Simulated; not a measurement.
# AlH (singlet): one geometry, many settings

What do other methods and options give for AlH (singlet) at this geometry, and how long do they take?

Method: the settings change from run to run; program: unnamed code, Gaussian basis.

15 further runs of the same task are left out: 4 for a known fault of the program, 4 that didn't finish, 7 set aside as unsound or not needed.

## Step 1: The geometry

The geometry is a PBE0/def2-TZVP stationary point (not a proven minimum) of the parent state, kept for this charge and spin.

2 atoms, charge 0, spin multiplicity 1.

Atoms are counted from 1 here; the program's logs count them from 0.

Bond lengths: Al1–H2 1.605 Å.

## Step 2: CCSDT(Q) on RHF/x2c-TZVPPall

Contents of in.yaml:

```yaml
crystal:
  periodic: [false, false, false]
  atoms:
    - {symbol: Al, position_ang: [0.000000, 0.000000, 0.000000]}
    - {symbol: H, position_ang: [0.000000, 0.000000, 1.604550]}
basis:
  gaussian: {orbitals: x2c-TZVPPall, fitting: {mean_field: def2-universal-jkfit}}
magnetization: {spin_polarized: false}
correlation: {method: ccsdt_q, electrons: outside_noble_gas}
```

The run is started by

```sh
> dft run in.yaml --threads 1 --pin off --events-out ev --progress --plain --max-ram 2393MiB
```

The log of the run:

```text
Functional definition: HF
  name "HF"
  cite "Fock, Z. Phys. 61, 126 (1930) doi:10.1007/BF01340294"
  parent pbe
  exchange = exact_x
  correlation = 0
146 factors; integrals over basis functions are off by at most 1.2e0 eV
mean field evaluation 1: about -6609.1639 eV, gradient 6.7e0 eV
mean field evaluation 2: about -6609.4309 eV, gradient 1.9e0 eV
mean field evaluation 4: about -6609.4582 eV, gradient 8.8e-2 eV
mean field evaluation 8: about -6609.4310 eV, gradient 1.9e0 eV
mean field -6609.45823920 eV, -242.8931102389 hartree, gradient 8.2e-7 eV, S^2 0.000000; 0 other end points of the search recorded, 0 dependent functions left out; unrestricted orbitals would lower it
5 core orbitals not correlated: weight in the atoms' cores, before any rotation towards them, 1.000 or more for the frozen orbitals, at most 0.000 for the correlated occupied ones
reference -6609.45823920 eV, -242.8931102389 hartree; 2, 2 occupied and 49, 49 virtual orbitals, 146 factors
second order -1.66939756 eV of doubles, -0.00000000 eV of singles
cycle   1  -2.03055804 eV  change   -3.6e-1 eV  update   6.6e-2
cycle   2  -2.27425346 eV  change   -2.4e-1 eV  update   3.2e-2
cycle   3  -2.28130630 eV  change   -7.1e-3 eV  update   7.9e-3
cycle   4  -2.28486903 eV  change   -3.6e-3 eV  update   2.9e-3
cycle   5  -2.28388566 eV  change    9.8e-4 eV  update   9.6e-4
cycle   6  -2.28348392 eV  change    4.0e-4 eV  update   3.5e-4
cycle   7  -2.28370387 eV  change   -2.2e-4 eV  update   1.4e-4
cycle   8  -2.28369782 eV  change    6.0e-6 eV  update   4.7e-5
cycle   9  -2.28367301 eV  change    2.5e-5 eV  update   1.0e-5
cycle  10  -2.28367644 eV  change   -3.4e-6 eV  update   3.1e-6
cycle  11  -2.28367614 eV  change    3.0e-7 eV  update   1.0e-6
cycle  12  -2.28367605 eV  change    9.1e-8 eV  update   2.6e-7
perturbative correction -0.00126950 eV, -0.0000466534 hartree
Total energy: -6611.74318475 eV, -242.9770804392 hartree
Relativity: scalar
```

It took 3.7 s on 1 thread of Intel Xeon at 2.50GHz, shared host.

From the report: correlation -2.2849 eV; T1 0.013; largest double amplitude 0.10.

## Step 3: NEVPT4(SD)(2,3)/cc-pVDZ

Contents of in.yaml:

```yaml
crystal:
  periodic: [false, false, false]
  atoms:
    - {symbol: Al, position_ang: [0.000000, 0.000000, 0.000000]}
    - {symbol: H, position_ang: [0.000000, 0.000000, 1.604550]}
basis:
  gaussian: {orbitals: cc-pVDZ}
correlation: {method: fic_nevpt4_sd, electrons: valence, active_space: {window: {electrons: 2, orbitals: 3}}}
```

Same command.

The log of the run:

```text
Functional definition: HF
  name "HF"
  cite "Fock, Z. Phys. 61, 126 (1930) doi:10.1007/BF01340294"
  parent pbe
  exchange = exact_x
  correlation = 0
224 factors; integrals over basis functions are off by at most 1.1e-3 eV
mean field evaluation 1: about -6597.2306 eV, gradient 6.1e0 eV
mean field evaluation 2: about -6597.2313 eV, gradient 6.1e0 eV
mean field evaluation 4: about -6597.4902 eV, gradient 3.0e-1 eV
mean field evaluation 8: about -6597.4912 eV, gradient 1.2e-4 eV
mean field -6597.49116290 eV, -242.4533282963 hartree, gradient 7.0e-7 eV, S^2 0.000000; 0 other end points of the search recorded, 0 dependent functions left out; unrestricted orbitals would lower it
reference -6597.49116290 eV, -242.4533282963 hartree; 7, 7 occupied and 16, 16 virtual orbitals, 224 factors
state -6598.32824627 eV, -242.4840905430 hartree
state -6598.32824627 eV, -242.4840905430 hartree; corrected -6599.47183376 eV, -242.5261166080 hartree
Total energy: -6599.47183376 eV, -242.5261166080 hartree
```

Wall time 0.97 s (1 thread of Intel Xeon at 2.50GHz, shared host).

From the report: 3 determinants; active occupations 1.87, 0.07, 0.07.

## Step 4: CCSDTQ on RHF/def2-SVP

Contents of in.yaml:

```yaml
crystal:
  periodic: [false, false, false]
  atoms:
    - {symbol: Al, position_ang: [0.000000, 0.000000, 0.000000]}
    - {symbol: H, position_ang: [0.000000, 0.000000, 1.604550]}
basis:
  gaussian: {orbitals: def2-SVP}
magnetization: {spin_polarized: false}
correlation: {method: ccsdtq, electrons: valence}
scf: {lower_state_search: full}
```

The command is unchanged.

The log of the run (excerpt; [...] marks lines left out):

```text
Functional definition: HF
  name "HF"
  cite "Fock, Z. Phys. 61, 126 (1930) doi:10.1007/BF01340294"
  parent pbe
[...]
333 factors; integrals over basis functions are off by at most 1.8e-7 eV
[...]
mean field -6595.29321000 eV, -242.3725550171 hartree, gradient 7.8e-7 eV, S^2 0.000000; 0 other end points of the search recorded, 0 dependent functions left out; unrestricted orbitals would lower it
5 core orbitals not correlated: weight in the atoms' cores, before any rotation towards them, 1.000 or more for the frozen orbitals, at most 0.000 for the correlated occupied ones
reference -6595.29321000 eV, -242.3725550171 hartree; 2, 2 occupied and 16, 16 virtual orbitals, 333 factors
second order -1.36313976 eV of doubles, -0.00000000 eV of singles
cycle   1  -1.71365193 eV  change   -3.5e-1 eV  update   6.5e-2
[...]
cycle  11  -1.95098974 eV  change    7.5e-8 eV  update   4.5e-7
Total energy: -6597.24419973 eV, -242.4442525675 hartree
```

Run time: 1.9 s. Hardware: 1 thread of Intel Xeon at 2.50GHz, shared host.

From the report: correlation -1.9510 eV; T1 0.015; largest double amplitude 0.11.

## Step 5: BCCD/x2c-TZVPPall

Contents of in.yaml:

```yaml
crystal:
  periodic: [false, false, false]
  atoms:
    - {symbol: Al, position_ang: [0.000000, 0.000000, 0.000000]}
    - {symbol: H, position_ang: [0.000000, 0.000000, 1.604550]}
basis:
  gaussian: {orbitals: x2c-TZVPPall}
magnetization: {spin_polarized: false}
hamiltonian: {xc: {name: PBE0}}
correlation: {method: bccd, electrons: all}
```

The command is unchanged.

The log of the run (excerpt; [...] marks lines left out):

```text
Functional definition: PBE0
  name "PBE0"
  cite "Adamo & Barone, J. Chem. Phys. 110, 6158 (1999) doi:10.1063/1.478522"
  cite "Perdew, Burke & Ernzerhof, Phys. Rev. Lett. 77, 3865 (1996) doi:10.1103/PhysRevLett.77.3865"
  parent pbe
[...]
319 factors; integrals over basis functions are off by at most 1.1e-3 eV
[...]
mean field -6620.50768247 eV, -243.2991697896 hartree, gradient 6.6e-6 eV, S^2 0.000000; 0 other end points of the search recorded, 0 dependent functions left out
reference -6609.30873516 eV, -242.8876160666 hartree; 7, 7 occupied and 49, 49 virtual orbitals, 319 factors
second order -6.02576571 eV of doubles, -0.12478627 eV of singles
cycle   1  -6.38738219 eV  change   -2.4e-1 eV  update   5.9e-2
[...]
cycle   8  -6.58182110 eV  change   -4.2e-7 eV  update   1.6e-5
Total energy: -6615.89055626 eV, -243.1294935307 hartree
Relativity: scalar
```

Wall time 2.7 s (1 thread of Intel Xeon at 2.50GHz, shared host).

From the report: correlation -6.5818 eV; largest double amplitude 0.09.

## Step 6: CCSDT(Q) on UHF/STO-3G

Contents of in.yaml:

```yaml
crystal:
  periodic: [false, false, false]
  atoms:
    - {symbol: Al, position_ang: [0.000000, 0.000000, 0.000000]}
    - {symbol: H, position_ang: [0.000000, 0.000000, 1.604550]}
basis:
  gaussian: {orbitals: STO-3G}
magnetization: {spin_polarized: true, initial_magnetization: 0}
correlation: {method: ccsdt_q, electrons: outside_noble_gas}
```

The command is unchanged.

The log of the run (excerpt; [...] marks lines left out):

```text
Functional definition: HF
  name "HF"
  cite "Fock, Z. Phys. 61, 126 (1930) doi:10.1007/BF01340294"
  parent pbe
[...]
144 factors; integrals over basis functions are off by at most 2.3e-8 eV
[...]
mean field -6517.07095735 eV, -239.4979402532 hartree, gradient 1.3e-6 eV, S^2 0.000000; 3 other end points of the search recorded, 0 dependent functions left out
5 core orbitals not correlated: weight in the atoms' cores, before any rotation towards them, 1.000 or more for the frozen orbitals, at most 0.000 for the correlated occupied ones
reference -6517.07095735 eV, -239.4979402532 hartree; 2, 2 occupied and 3, 3 virtual orbitals, 144 factors
second order -0.69872272 eV of doubles, -0.00000000 eV of singles
cycle   1  -0.96346848 eV  change   -2.6e-1 eV  update   5.8e-2
[...]
cycle  10  -1.16102323 eV  change    9.8e-8 eV  update   2.9e-8
perturbative correction -0.00068387 eV, -0.0000251317 hartree
Total energy: -6518.23266444 eV, -239.5406322015 hartree
```

It took 2.3 s on 1 thread of Intel Xeon at 2.50GHz, shared host.

From the report: ⟨S²⟩ of the determinant 0.000 (pure singlet: 0.00); correlation -1.1617 eV; T1 0.010; largest double amplitude 0.10.

## Step 7: MRCISD+Q(relaxed)(2,2)/6-31++G**

Contents of in.yaml:

```yaml
crystal:
  periodic: [false, false, false]
  atoms:
    - {symbol: Al, position_ang: [0.000000, 0.000000, 0.000000]}
    - {symbol: H, position_ang: [0.000000, 0.000000, 1.604550]}
basis:
  gaussian: {orbitals: "6-31++G**"}
correlation: {method: fic_mrcisd_q_relaxed, electrons: valence, active_space: {window: {electrons: 2, orbitals: 2}}}
```

Same command.

The log of the run (excerpt; [...] marks lines left out):

```text
Functional definition: HF
  name "HF"
  cite "Fock, Z. Phys. 61, 126 (1930) doi:10.1007/BF01340294"
  parent pbe
[...]
238 factors; integrals over basis functions are off by at most 1.7e-3 eV
[...]
mean field -6597.11608697 eV, -242.4395445101 hartree, gradient 1.9e-6 eV, S^2 0.000000; 0 other end points of the search recorded, 0 dependent functions left out; unrestricted orbitals would lower it
reference -6597.11608697 eV, -242.4395445101 hartree; 7, 7 occupied and 22, 22 virtual orbitals, 238 factors
state -6597.55061145 eV, -242.4555129905 hartree
contracted CI cycle   1: correlation 0.00000000 eV, 0.0000000000 hartree, residual 8.26e0 eV
contracted CI cycle   2: correlation -1.28530305 eV, -0.0472340160 hartree, residual 1.91e0 eV
contracted CI cycle   3: correlation -1.38169062 eV, -0.0507761936 hartree, residual 7.60e-1 eV
contracted CI cycle   4: correlation -1.40191260 eV, -0.0515193379 hartree, residual 4.55e-1 eV
[...]
contracted CI cycle   6: correlation -1.49546224 eV, -0.0549572237 hartree, residual 9.18e-2 eV
contracted CI cycle   7: correlation -1.49568017 eV, -0.0549652324 hartree, residual 3.73e-2 eV
contracted CI cycle   8: correlation -1.49571058 eV, -0.0549663500 hartree, residual 1.57e-2 eV
contracted CI cycle   9: correlation -1.49571604 eV, -0.0549665506 hartree, residual 6.30e-3 eV
contracted CI cycle  10: correlation -1.49571711 eV, -0.0549665900 hartree, residual 2.91e-3 eV
contracted CI cycle  11: correlation -1.49571732 eV, -0.0549665978 hartree, residual 1.24e-3 eV
contracted CI cycle  12: correlation -1.49571736 eV, -0.0549665991 hartree, residual 5.28e-4 eV
state -6597.46869415 eV, -242.4525025853 hartree; corrected -6599.06893103 eV, -242.5113102059 hartree
state -6597.46869415 eV, -242.4525025853 hartree; corrected -6599.06893103 eV, -242.5113102059 hartree
WARN: the results are in doubt because another end's mean lies 0.082 eV lower, and its corrected mean 0.036 eV higher
Total energy: -6599.06893103 eV, -242.5113102059 hartree
In doubt: another end's mean lies 0.082 eV lower, and its corrected mean 0.036 eV higher
```

Run time: 2.2 s. Hardware: 1 thread of Intel Xeon at 2.50GHz, shared host.

From the report: 4 determinants; active occupations 1.98, 0.02. Mind the lines of doubt at the end of the log.

## Step 8: MRCISD+Q(2,7)/6-31G*

Contents of in.yaml:

```yaml
crystal:
  periodic: [false, false, false]
  atoms:
    - {symbol: Al, position_ang: [0.000000, 0.000000, 0.000000]}
    - {symbol: H, position_ang: [0.000000, 0.000000, 1.604550]}
basis:
  gaussian: {orbitals: "6-31G*"}
hamiltonian: {pseudopotentials: {relativity: none}}
correlation: {method: fic_mrcisd_q, electrons: valence, active_space: {window: {electrons: 2, orbitals: 7}}}
accuracy: high
```

Same command.

The log of the run (excerpt; [...] marks lines left out):

```text
Functional definition: HF
  name "HF"
  cite "Fock, Z. Phys. 61, 126 (1930) doi:10.1007/BF01340294"
  parent pbe
[...]
327 factors; integrals over basis functions are off by at most 2.4e-9 eV
[...]
mean field -6597.05932612 eV, -242.4374585875 hartree, gradient 2.7e-8 eV, S^2 0.000000; 0 other end points of the search recorded, 0 dependent functions left out; unrestricted orbitals would lower it
reference -6597.05932612 eV, -242.4374585875 hartree; 7, 7 occupied and 14, 14 virtual orbitals, 327 factors
state -6598.00364205 eV, -242.4721615577 hartree
contracted CI cycle   1: correlation 0.00000000 eV, 0.0000000000 hartree, residual 5.58e0 eV
contracted CI cycle   2: correlation -0.67966822 eV, -0.0249773465 hartree, residual 1.19e0 eV
contracted CI cycle   3: correlation -0.72346457 eV, -0.0265868327 hartree, residual 4.81e-1 eV
contracted CI cycle   4: correlation -0.72950759 eV, -0.0268089093 hartree, residual 1.25e-1 eV
contracted CI cycle   5: correlation -0.72994004 eV, -0.0268248016 hartree, residual 3.51e-2 eV
contracted CI cycle   6: correlation -0.72997547 eV, -0.0268261036 hartree, residual 1.09e-2 eV
contracted CI cycle   7: correlation -0.72997897 eV, -0.0268262322 hartree, residual 3.77e-3 eV
contracted CI cycle   8: correlation -0.72997937 eV, -0.0268262470 hartree, residual 1.27e-3 eV
contracted CI cycle   9: correlation -0.72997941 eV, -0.0268262486 hartree, residual 3.91e-4 eV
contracted CI cycle  10: correlation -0.72997942 eV, -0.0268262488 hartree, residual 1.19e-4 eV
contracted CI cycle  11: correlation -0.72997942 eV, -0.0268262488 hartree, residual 3.29e-5 eV
contracted CI cycle  12: correlation -0.72997942 eV, -0.0268262488 hartree, residual 9.58e-6 eV
state -6598.00364205 eV, -242.4721615577 hartree; corrected -6598.74994928 eV, -242.4995878425 hartree
Total energy: -6598.74994928 eV, -242.4995878425 hartree
```

Wall time 6 s (1 thread of Intel Xeon at 2.50GHz, shared host).

From the report: 19 determinants; active occupations 1.88, 0.05, 0.05, 0.01, 0.00, 0.00, 0.00.

## Step 9: CISD/STO-3G

Contents of in.yaml:

```yaml
crystal:
  periodic: [false, false, false]
  atoms:
    - {symbol: Al, position_ang: [0.000000, 0.000000, 0.000000]}
    - {symbol: H, position_ang: [0.000000, 0.000000, 1.604550]}
basis:
  gaussian: {orbitals: STO-3G}
correlation: {active_space: {ras: {orbitals: [7, 0, 3], electrons: 14, max_holes: 2, max_particles: 2}, fixed_orbitals: true}}
```

Launched as before.

The log of the run:

```text
Functional definition: HF
  name "HF"
  cite "Fock, Z. Phys. 61, 126 (1930) doi:10.1007/BF01340294"
  parent pbe
  exchange = exact_x
  correlation = 0
102 factors; integrals over basis functions are off by at most 1.3e-5 eV
mean field evaluation 1: about -6516.5085 eV, gradient 9.6e0 eV
mean field evaluation 2: about -6516.5121 eV, gradient 9.6e0 eV
mean field evaluation 4: about -6517.0714 eV, gradient 2.0e-1 eV
mean field evaluation 8: about -6517.0709 eV, gradient 1.5e-5 eV
mean field -6517.07094023 eV, -239.4979396239 hartree, gradient 1.5e-6 eV, S^2 0.000000; 0 other end points of the search recorded, 0 dependent functions left out
reference -6517.07094023 eV, -239.4979396239 hartree; 7, 7 occupied and 3, 3 virtual orbitals, 102 factors
state -6518.37245226 eV, -239.5457693089 hartree
Total energy: -6518.37245226 eV, -239.5457693089 hartree
```

Run time: 0.33 s. Hardware: 1 thread of Intel Xeon at 2.50GHz, shared host.

From the report: 162 determinants.

## Step 10: MRCISD+Q(4,6)/aug-cc-pVDZ

Contents of in.yaml:

```yaml
crystal:
  periodic: [false, false, false]
  atoms:
    - {symbol: Al, position_ang: [0.000000, 0.000000, 0.000000]}
    - {symbol: H, position_ang: [0.000000, 0.000000, 1.604550]}
basis:
  gaussian: {orbitals: aug-cc-pVDZ}
correlation: {method: fic_mrcisd_q, electrons: outside_noble_gas, active_space: {window: {electrons: 4, orbitals: 6}}}
accuracy: high
```

Launched as before.

The log of the run (excerpt; [...] marks lines left out):

```text
Functional definition: HF
  name "HF"
  cite "Fock, Z. Phys. 61, 126 (1930) doi:10.1007/BF01340294"
  parent pbe
[...]
622 factors; integrals over basis functions are off by at most 3.7e-9 eV
[...]
mean field -6597.50318807 eV, -242.4537702133 hartree, gradient 1.9e-8 eV, S^2 0.000000; 3 other end points of the search recorded, 0 dependent functions left out; unrestricted orbitals would lower it
reference -6597.50318807 eV, -242.4537702133 hartree; 7, 7 occupied and 29, 29 virtual orbitals, 622 factors
state -6598.90017075 eV, -242.5051083800 hartree
contracted CI cycle   1: correlation 0.00000000 eV, 0.0000000000 hartree, residual 5.53e0 eV
contracted CI cycle   2: correlation -0.64228330 eV, -0.0236034759 hartree, residual 1.48e0 eV
contracted CI cycle   3: correlation -0.68667078 eV, -0.0252346856 hartree, residual 4.53e-1 eV
contracted CI cycle   4: correlation -0.69063231 eV, -0.0253802691 hartree, residual 1.44e-1 eV
[...]
contracted CI cycle   9: correlation -0.77971861 eV, -0.0286541305 hartree, residual 2.67e-4 eV
contracted CI cycle  10: correlation -0.77971861 eV, -0.0286541306 hartree, residual 7.56e-5 eV
contracted CI cycle  11: correlation -0.77971861 eV, -0.0286541306 hartree, residual 1.83e-5 eV
contracted CI cycle  12: correlation -0.77971861 eV, -0.0286541306 hartree, residual 5.33e-6 eV
contracted CI cycle  13: correlation -0.77971861 eV, -0.0286541306 hartree, residual 1.41e-6 eV
state -6598.82646047 eV, -242.5023995770 hartree; corrected -6599.62348868 eV, -242.5316898235 hartree
state -6598.82646047 eV, -242.5023995770 hartree; corrected -6599.62348868 eV, -242.5316898235 hartree
the orbitals are reached from a further start. From the first start the search ends at -6598.90008029 eV, -242.5051050555 hartree
WARN: the results are in doubt because another end's mean lies 0.074 eV lower, and its corrected mean 0.018 eV higher
Total energy: -6599.62348868 eV, -242.5316898235 hartree
In doubt: another end's mean lies 0.074 eV lower, and its corrected mean 0.018 eV higher
```

It took 9 s on 1 thread of Intel Xeon at 2.50GHz, shared host.

From the report: 69 determinants; active occupations 1.98, 1.86, 0.06, 0.06, 0.03, 0.01. The program marks this result as in doubt; its last lines say why.

## Step 11: All runs side by side

 † marks a result that the program doubts.

```tsv
level	correlated	functions	energy (eV)	time
CCSDT(Q) on RHF/x2c-TZVPPall	outside noble gas	56	-6611.7432	3.7 s
NEVPT4(SD)(2,3)/cc-pVDZ	valence	23	-6599.4718	0.97 s
CCSDTQ on RHF/def2-SVP	valence	23	-6597.2442	1.9 s
BCCD/x2c-TZVPPall (on PBE0 orbitals)	all	56	-6615.8906	2.7 s
CCSDT(Q) on UHF/STO-3G	outside noble gas	10	-6518.2327	2.3 s
MRCISD+Q(relaxed)(2,2)/6-31++G** †	valence	29	-6599.0689	2.2 s
MRCISD+Q(2,7)/6-31G*	valence	21	-6598.7499	6 s
CISD/STO-3G	all	10	-6518.3725	0.33 s
MRCISD+Q(4,6)/aug-cc-pVDZ †	outside noble gas	36	-6599.6235	9 s
```

## Step 12: What came out

| quantity | value |
| --- | --- |
| runs | 9 |
| quickest | CISD/STO-3G, 0.33 s |
| slowest | MRCISD+Q(4,6)/aug-cc-pVDZ †, 9 s |

What this shows: Total energies in different bases, with other cores or another treatment of relativity can't be set against each other. MRCISD+Q(4,6)/aug-cc-pVDZ † took 27 times as long as CISD/STO-3G; the jobs differ in more than the method.
